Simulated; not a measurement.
Data sheet: HgS (DFT)

HgS:
```yaml
crystal:
  lattice:
    - [0.00000, 2.96163, 2.96163]
    - [2.96163, 0.00000, 2.96163]
    - [2.96163, 2.96163, 0.00000]
  atoms:
    - { symbol: S, position: [0.75000, 0.75000, 0.75000] }
    - { symbol: Hg, position: [0.00000, 0.00000, 0.00000] }
```

Space group F-43m (No. 216), zinc blende; conventional cell a = 5.9233 Å, b = 5.9233 Å, c = 5.9233 Å, α = 90.00°, β = 90.00°, γ = 90.00°.

Method: the unnamed program at the HSE06 level (PAW). Geometry: relaxed at this level of theory. Other levels are named where they apply.

**Cell and energy**

```
Quantity              Value
---------------  ----------
Volume per atom    25.98 Å³
Density          7.44 g/cm³
```

**Electronic structure**

```
Property                            Value
-----------------------  ----------------
Band gap                 0.37 eV (direct)
Valence-band maximum                 at Γ
Conduction-band minimum              at Γ
```

**Mechanics**

```
Item                                  Result
----------------------------------  --------
Bulk modulus (Birch–Murnaghan fit)  59.4 GPa
Pressure derivative B′                   4.8
```

**Charges**

```
Property                                        Value
--------------------------------  -------------------
Bader charges                     S -0.63, Hg +0.63 e
```

Measured values beside these (the calculation is for a static lattice, so differences also hold thermal and zero-point effects unless the basis says static lattice):

| quantity | measured | HSE06 | basis and source |
|---|---|---|---|
| a (Å) | 5.841 | 5.923 | room temperature; 295 K; as given in arXiv:0908.2634 |

The cell was relaxed with HSE06 under the symmetry of its start. The hybrid was solved on a coarse mesh, the path and, where they were found, the r²SCAN edge points; its band edges are the extreme levels among these. Spin–orbit coupling is left out wherever it is not named.

Potentials: the later of the program's two PAW sets.
